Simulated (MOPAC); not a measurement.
# PM6 run of C4H4N2 (succinonitrile)

Aim: the adiabatic ionisation energy of C4H4N2 (succinonitrile) at PM6, from 2 runs. 

Program for the calculation: MOPAC 23.2.5.

6 further runs of the same task are left out: 6 set aside as unsound or not needed.

**Experimental background.**

From CRC Handbook of Chemistry and Physics, for the gas at 298.15 K: heat of formation 50.1 kcal/mol.

The runs below are set against these values where they give the same quantity.

## Step 1: The molecule

The species is C4H4N2 (10 atoms), meant as a singlet with charge 0. As SMILES, `N#CCCC#N`. All atoms were displaced at random from a relaxed shape. The run starts from this shape.

Bond lengths: N1–C2 1.144 Å, C2–C3 1.450 Å, C3–C4 1.528 Å, C4–C5 1.424 Å, C5–N6 1.167 Å, C3–H7 1.109 Å, C3–H8 1.096 Å, C4–H9 1.113 Å, C4–H10 1.109 Å. Some angles: N1–C2–C3 177.4°, C2–C3–C4 111.7°, C3–C4–C5 112.0°, C4–C5–N6 178.7°, C2–C3–H7 108.5°, C2–C3–H8 110.0°, C4–C3–H7 109.3°, C4–C3–H8 109.5°, C3–C4–H9 110.2°, C3–C4–H10 109.7°.

## Step 2: A geometry optimisation at PM6

Contents of input.mop:

```
PM6 CYCLES=300 BONDS DISP GNORM=0.05 GRADIENTS EF AUX(PRECISION=6) THREADS=1
PM6 optimise

N     -1.517097    -2.083281     1.431761
C     -1.167049    -1.098753     0.966692
C     -0.680084     0.114844     0.340433
C      0.676892    -0.099842    -0.328938
C      1.157713     1.085659    -0.953346
N      1.552005     2.069370    -1.441721
H     -1.418071     0.436877    -0.421709
H     -0.597199     0.914526     1.085259
H      0.602815    -0.896278    -1.103058
H      1.416654    -0.438942     0.425054
```

On the command line:

```bash
$ mopac input.mop
```

input.out:

```text
MOPAC v23.2.5
PM6 CALCULATION RESULTS

 *  PM6        - The PM6 Hamiltonian to be used
 *  EF         - USE EF ROUTINE FOR MINIMUM SEARCH
 *  THREADS=1  - MULTI-THREADING NOT USED
 *  CYCLES=    - DO A MAXIMUM OF 300 STEPS
 *  GNORM      - EXIT WHEN GRADIENT NORM DROPS BELOW 0.050
 *  AUX        - OUTPUT AUXILIARY INFORMATION
 *  GRADIENTS  - ALL GRADIENTS TO BE PRINTED
 *  DISP       - PRINT DISPERSION AND HYDROGEN BOND ENERGIES
 *  BONDS      - FINAL BOND-ORDER MATRIX TO BE PRINTED
PM6 CYCLES=300 BONDS DISP GNORM=0.05 GRADIENTS EF AUX(PRECISION=6) THREADS=1
 PM6 optimise

   ATOM   CHEMICAL          X               Y               Z
  NUMBER   SYMBOL      (ANGSTROMS)     (ANGSTROMS)     (ANGSTROMS)

     1       N         -1.51709700  *  -2.08328100  *   1.43176100  *
     2       C         -1.16704900  *  -1.09875300  *   0.96669200  *
     3       C         -0.68008400  *   0.11484400  *   0.34043300  *
     4       C          0.67689200  *  -0.09984200  *  -0.32893800  *
     5       C          1.15771300  *   1.08565900  *  -0.95334600  *
     6       N          1.55200500  *   2.06937000  *  -1.44172100  *
     7       H         -1.41807100  *   0.43687700  *  -0.42170900  *
     8       H         -0.59719900  *   0.91452600  *   1.08525900  *
     9       H          0.60281500  *  -0.89627800  *  -1.10305800  *
    10       H          1.41665400  *  -0.43894200  *   0.42505400  *

          CARTESIAN COORDINATES

    NO.       ATOM           X           Y           Z

     1         N         -1.5171     -2.0833      1.4318
     2         C         -1.1670     -1.0988      0.9667
     3         C         -0.6801      0.1148      0.3404
     4         C          0.6769     -0.0998     -0.3289
     5         C          1.1577      1.0857     -0.9533
     6         N          1.5520      2.0694     -1.4417
     7         H         -1.4181      0.4369     -0.4217
     8         H         -0.5972      0.9145      1.0853
     9         H          0.6028     -0.8963     -1.1031
    10         H          1.4167     -0.4389      0.4251

           Empirical Formula: C4 H4 N2  =    10 atoms

      MOLECULAR POINT GROUP   :   C2h

      RHF CALCULATION, NO. OF DOUBLY OCCUPIED LEVELS = 15

          Geometry optimization using EF

          DIAGONAL MATRIX USED AS START HESSIAN

 CYCLE:     1 TIME:   0.000 TIME LEFT:  2.00D  GRAD.:    86.753 HEAT:  52.37174
 CYCLE:     2 TIME:   0.008 TIME LEFT:  2.00D  GRAD.:    67.977 HEAT:  51.88453
 CYCLE:     3 TIME:   0.008 TIME LEFT:  2.00D  GRAD.:    15.019 HEAT:  51.19745
 CYCLE:     4 TIME:   0.000 TIME LEFT:  2.00D  GRAD.:    24.744 HEAT:  51.16132
 CYCLE:     5 TIME:   0.000 TIME LEFT:  2.00D  GRAD.:    28.275 HEAT:  51.08908
 CYCLE:     6 TIME:   0.008 TIME LEFT:  2.00D  GRAD.:    22.480 HEAT:  51.00594
 CYCLE:     7 TIME:   0.000 TIME LEFT:  2.00D  GRAD.:     5.498 HEAT:  50.91805
 CYCLE:     8 TIME:   0.000 TIME LEFT:  2.00D  GRAD.:     5.478 HEAT:  50.89945
 CYCLE:     9 TIME:   0.008 TIME LEFT:  2.00D  GRAD.:     3.570 HEAT:  50.89062
 CYCLE:    10 TIME:   0.000 TIME LEFT:  2.00D  GRAD.:     3.799 HEAT:  50.88303
 CYCLE:    11 TIME:   0.000 TIME LEFT:  2.00D  GRAD.:     3.014 HEAT:  50.87845
 CYCLE:    12 TIME:   0.008 TIME LEFT:  2.00D  GRAD.:     1.002 HEAT:  50.87607
 CYCLE:    13 TIME:   0.000 TIME LEFT:  2.00D  GRAD.:     1.507 HEAT:  50.87594
 CYCLE:    14 TIME:   0.000 TIME LEFT:  2.00D  GRAD.:     0.543 HEAT:  50.87525
 CYCLE:    15 TIME:   0.000 TIME LEFT:  2.00D  GRAD.:     0.381 HEAT:  50.87500
 CYCLE:    16 TIME:   0.008 TIME LEFT:  2.00D  GRAD.:     0.480 HEAT:  50.87470
 CYCLE:    17 TIME:   0.000 TIME LEFT:  2.00D  GRAD.:     0.354 HEAT:  50.87454
 CYCLE:    18 TIME:   0.000 TIME LEFT:  2.00D  GRAD.:     0.297 HEAT:  50.87442
 CYCLE:    19 TIME:   0.000 TIME LEFT:  2.00D  GRAD.:     0.372 HEAT:  50.87424
 CYCLE:    20 TIME:   0.008 TIME LEFT:  2.00D  GRAD.:     0.393 HEAT:  50.87404
 CYCLE:    21 TIME:   0.000 TIME LEFT:  2.00D  GRAD.:     0.279 HEAT:  50.87388
 CYCLE:    22 TIME:   0.000 TIME LEFT:  2.00D  GRAD.:     0.408 HEAT:  50.87374
 CYCLE:    23 TIME:   0.000 TIME LEFT:  2.00D  GRAD.:     0.180 HEAT:  50.87363
 CYCLE:    24 TIME:   0.008 TIME LEFT:  2.00D  GRAD.:     0.127 HEAT:  50.87358
 CYCLE:    25 TIME:   0.000 TIME LEFT:  2.00D  GRAD.:     0.130 HEAT:  50.87354
 CYCLE:    26 TIME:   0.000 TIME LEFT:  2.00D  GRAD.:     0.092 HEAT:  50.87352
 CYCLE:    27 TIME:   0.000 TIME LEFT:  2.00D  GRAD.:     0.067 HEAT:  50.87351
 CYCLE:    28 TIME:   0.008 TIME LEFT:  2.00D  GRAD.:     0.062 HEAT:  50.87351
 CYCLE:    29 TIME:   0.000 TIME LEFT:  2.00D  GRAD.:     0.056 HEAT:  50.87350
 CYCLE:    30 TIME:   0.000 TIME LEFT:  2.00D  GRAD.:     0.053 HEAT:  50.87350
 CYCLE:    31 TIME:   0.000 TIME LEFT:  2.00D  GRAD.:     0.054 HEAT:  50.87348
 CYCLE:    32 TIME:   0.008 TIME LEFT:  2.00D  GRAD.:     0.050 HEAT:  50.87348

     GRADIENT =  0.04957 IS LESS THAN CUTOFF =  0.05000

 -------------------------------------------------------------------------------
 PM6 CYCLES=300 BONDS DISP GNORM=0.05 GRADIENTS EF AUX(PRECISION=6) THREADS=1
 PM6 optimise

     GEOMETRY OPTIMISED USING EIGENVECTOR FOLLOWING (EF).
     SCF FIELD WAS ACHIEVED

                              PM6 CALCULATION

          FINAL HEAT OF FORMATION =         50.87348 KCAL/MOL =     212.85466 KJ/MOL

          TOTAL ENERGY            =     -20799.93706 KCAL/MOL = ELECTRONIC ENERGY + CORE-CORE REPULSION
          ENERGY OF ATOMS         =      20850.81054 KCAL/MOL
                              SUM =         50.87348 KCAL/MOL
          DISPERSION ENERGY       =          0.00000 KCAL/MOL
                              SUM =         50.87348 KCAL/MOL = FINAL HEAT OF FORMATION

          TOTAL ENERGY            =       -901.97064 EV
          ELECTRONIC ENERGY       =      -3089.74263 EV
          CORE-CORE REPULSION     =       2187.77200 EV
          COSMO AREA              =        126.58 SQUARE ANGSTROMS
          COSMO VOLUME            =        110.75 CUBIC ANGSTROMS

          GRADIENT NORM           =          0.04957          =       0.01568 PER ATOM
          IONIZATION POTENTIAL    =         12.747399 EV
          HOMO LUMO ENERGIES (EV) =        -12.747  0.541
          NO. OF FILLED LEVELS    =         15
          MOLECULAR WEIGHT        =         80.0890         POINT GROUP:  C2h

          MOLECULAR DIMENSIONS (Angstroms)

            Atom       Atom       Distance
            N     6    N     1     5.94279
            H     7    H    10     3.09631
            H     9    H     8     2.91162

          SCF CALCULATIONS        =         39

          WALL-CLOCK TIME         =      0.086 SECONDS
          COMPUTATION TIME        =      0.088 SECONDS

       FINAL  POINT  AND  DERIVATIVES

   PARAMETER     ATOM    TYPE            VALUE        GRADIENT
      1          1  N    CARTESIAN X    -1.538102      0.010597  KCAL/ANGSTROM
      2          1  N    CARTESIAN Y    -2.082324     -0.014382  KCAL/ANGSTROM
      3          1  N    CARTESIAN Z     1.457598     -0.015282  KCAL/ANGSTROM
      4          2  C    CARTESIAN X    -1.157318     -0.003331  KCAL/ANGSTROM
      5          2  C    CARTESIAN Y    -1.113191     -0.006332  KCAL/ANGSTROM
      6          2  C    CARTESIAN Z     0.957757     -0.006200  KCAL/ANGSTROM
      7          3  C    CARTESIAN X    -0.682747     -0.006808  KCAL/ANGSTROM
      8          3  C    CARTESIAN Y     0.108849     -0.003623  KCAL/ANGSTROM
      9          3  C    CARTESIAN Z     0.331498      0.001892  KCAL/ANGSTROM
     10          4  C    CARTESIAN X     0.685972     -0.004883  KCAL/ANGSTROM
     11          4  C    CARTESIAN Y    -0.113035      0.008325  KCAL/ANGSTROM
     12          4  C    CARTESIAN Z    -0.335625     -0.004623  KCAL/ANGSTROM
     13          5  C    CARTESIAN X     1.165739      0.007014  KCAL/ANGSTROM
     14          5  C    CARTESIAN Y     1.111591      0.008810  KCAL/ANGSTROM
     15          5  C    CARTESIAN Z    -0.952777      0.015515  KCAL/ANGSTROM
     16          6  N    CARTESIAN X     1.551055      0.005715  KCAL/ANGSTROM
     17          6  N    CARTESIAN Y     2.082765      0.018085  KCAL/ANGSTROM
     18          6  N    CARTESIAN Z    -1.445133      0.021198  KCAL/ANGSTROM
     19          7  H    CARTESIAN X    -1.429217     -0.006081  KCAL/ANGSTROM
     20          7  H    CARTESIAN Y     0.464753     -0.000710  KCAL/ANGSTROM
     21          7  H    CARTESIAN Z    -0.420730     -0.000747  KCAL/ANGSTROM
     22          8  H    CARTESIAN X    -0.616747      0.006893  KCAL/ANGSTROM
     23          8  H    CARTESIAN Y     0.924599     -0.002896  KCAL/ANGSTROM
     24          8  H    CARTESIAN Z     1.093190      0.000231  KCAL/ANGSTROM
     25          9  H    CARTESIAN X     0.618166      0.005343  KCAL/ANGSTROM
     26          9  H    CARTESIAN Y    -0.923408      0.000277  KCAL/ANGSTROM
     27          9  H    CARTESIAN Z    -1.102736     -0.006426  KCAL/ANGSTROM
     28         10  H    CARTESIAN X     1.430392     -0.014458  KCAL/ANGSTROM
     29         10  H    CARTESIAN Y    -0.476706     -0.007554  KCAL/ANGSTROM
     30         10  H    CARTESIAN Z     0.415031     -0.005558  KCAL/ANGSTROM

   ATOM   CHEMICAL          X               Y               Z
  NUMBER   SYMBOL      (ANGSTROMS)     (ANGSTROMS)     (ANGSTROMS)

     1       N         -1.53810213  *  -2.08232357  *   1.45759828  *
     2       C         -1.15731754  *  -1.11319086  *   0.95775745  *
     3       C         -0.68274722  *   0.10884947  *   0.33149791  *
     4       C          0.68597172  *  -0.11303512  *  -0.33562485  *
     5       C          1.16573898  *   1.11159136  *  -0.95277675  *
     6       N          1.55105516  *   2.08276478  *  -1.44513341  *
     7       H         -1.42921725  *   0.46475265  *  -0.42072993  *
     8       H         -0.61674746  *   0.92459931  *   1.09319014  *
     9       H          0.61816584  *  -0.92340826  *  -1.10273559  *
    10       H          1.43039250  *  -0.47670632  *   0.41503059  *

                             CARTESIAN COORDINATES

   1    N       -1.538102131    -2.082323573     1.457598279
   2    C       -1.157317542    -1.113190863     0.957757446
   3    C       -0.682747223     0.108849475     0.331497906
   4    C        0.685971721    -0.113035120    -0.335624854
   5    C        1.165738982     1.111591362    -0.952776749
   6    N        1.551055156     2.082764782    -1.445133409
   7    H       -1.429217252     0.464752649    -0.420729931
   8    H       -0.616747459     0.924599312     1.093190141
   9    H        0.618165838    -0.923408260    -1.102735589
  10    H        1.430392498    -0.476706320     0.415030594

           Empirical Formula: C4 H4 N2  =    10 atoms

      MOLECULAR POINT GROUP   :   C2h

                  EIGENVALUES
 -32.07094 -32.05949 -29.31237 -24.77641 -19.17149 -17.60468 -17.43690 -15.83425
 -15.14369 -14.09268 -13.46789 -13.32621 -13.13721 -12.87750 -12.74740   0.54069
   0.84085   0.89757   0.94497   2.07708   2.72637   2.76865   3.88434   4.35465
   4.46876   4.58370   5.26668   5.30185

              NET ATOMIC CHARGES AND DIPOLE CONTRIBUTIONS

  ATOM NO.   TYPE          CHARGE      No. of ELECS.   s-Pop       p-Pop
    1          N          -0.190784        5.1908     1.80917     3.38161
    2          C           0.060039        3.9400     1.13125     2.80871
    3          C          -0.237724        4.2377     1.07419     3.16354
    4          C          -0.237781        4.2378     1.07417     3.16361
    5          C           0.060067        3.9399     1.13124     2.80869
    6          N          -0.190788        5.1908     1.80917     3.38162
    7          H           0.184190        0.8158     0.81581
    8          H           0.184294        0.8157     0.81571
    9          H           0.184193        0.8158     0.81581
   10          H           0.184293        0.8157     0.81571
 DIPOLE           X         Y         Z       TOTAL
 POINT-CHG.    -0.010    -0.005    -0.018     0.022
 HYBRID        -0.002    -0.001    -0.003     0.004
 SUM           -0.013    -0.006    -0.021     0.026

          ATOMIC ORBITAL ELECTRON POPULATIONS

     Atom    s        px        py        pz
    1  N   1.80917   1.09598   1.17169   1.11394
    2  C   1.13125   0.93459   0.94187   0.93225
    3  C   1.07419   1.03046   1.01373   1.11935
    4  C   1.07417   1.03011   1.01296   1.12054
    5  C   1.13124   0.93460   0.94192   0.93217
    6  N   1.80917   1.09630   1.17201   1.11330
    7  H   0.81581
    8  H   0.81571
    9  H   0.81581
   10  H   0.81571

          BONDING CONTRIBUTION OF EACH M.O.

  1.5761  1.5574  1.9072  1.8884  1.8045  1.5828  1.9100  1.9436  1.9596  1.8427
  1.9422  0.8563  1.8669  1.0879  1.9447 -2.0054 -1.9989 -1.9979 -2.0010 -2.0116
 -2.0062 -2.0197 -1.9169 -1.9674 -1.9188 -1.9359 -1.9453 -1.9453

            (VALENCIES)   BOND ORDERS

     1  N     (3.013)     2  C 2.937     3  C 0.036     4  C 0.015     8  H 0.012     7  H 0.012

     2  C     (3.958)     1  N 2.937     3  C 1.006

     3  C     (3.932)     2  C 1.006     4  C 0.980     7  H 0.946     8  H 0.946     1  N 0.036     6  N 0.015

     4  C     (3.932)     5  C 1.006     3  C 0.980     9  H 0.946    10  H 0.946     6  N 0.036     1  N 0.015

     5  C     (3.958)     6  N 2.937     4  C 1.006

     6  N     (3.013)     5  C 2.937     4  C 0.036     3  C 0.015    10  H 0.012     9  H 0.012

     7  H     (0.966)     3  C 0.946     1  N 0.012

     8  H     (0.966)     3  C 0.946     1  N 0.012

     9  H     (0.966)     4  C 0.946     6  N 0.012

    10  H     (0.966)     4  C 0.946     6  N 0.012

 *                    *
 * JOB ENDED NORMALLY *
 *                    *

 TOTAL JOB TIME:             0.09 SECONDS

 == MOPAC DONE ==
```

Wall time 0.12 s (1 thread of Arm Neoverse N1, shared host).

Steps, from the record of the run:

```csv
step,energy from the first frame kept (eV),largest force (eV/Å)
0,0.0000,2.6873
2,-0.0509,0.3042
4,-0.0556,0.6318
6,-0.0630,0.1228
8,-0.0642,0.0745
10,-0.0648,0.0867
12,-0.0649,0.0307
14,-0.0649,0.0074
16,-0.0649,0.0068
18,-0.0649,0.0083
20,-0.0650,0.0068
22,-0.0650,0.0039
24,-0.0650,0.0035
26,-0.0650,0.0013
28,-0.0650,0.0014
30,-0.0650,0.0014
31,-0.0650,0.0012
```

After the run. Bond lengths: N1–C2 1.155 Å, C2–C3 1.453 Å, C3–C4 1.539 Å, C4–C5 1.453 Å, C5–N6 1.155 Å, C3–H7 1.118 Å, C3–H8 1.118 Å, C4–H9 1.118 Å, C4–H10 1.118 Å. Some angles: N1–C2–C3 179.8°, C2–C3–C4 110.9°, C3–C4–C5 110.9°, C4–C5–N6 179.8°, C2–C3–H7 109.9°, C2–C3–H8 109.8°, C4–C3–H7 110.4°, C4–C3–H8 110.4°, C3–C4–H9 110.4°, C3–C4–H10 110.4°.

(Continued in part 2 of 2.)
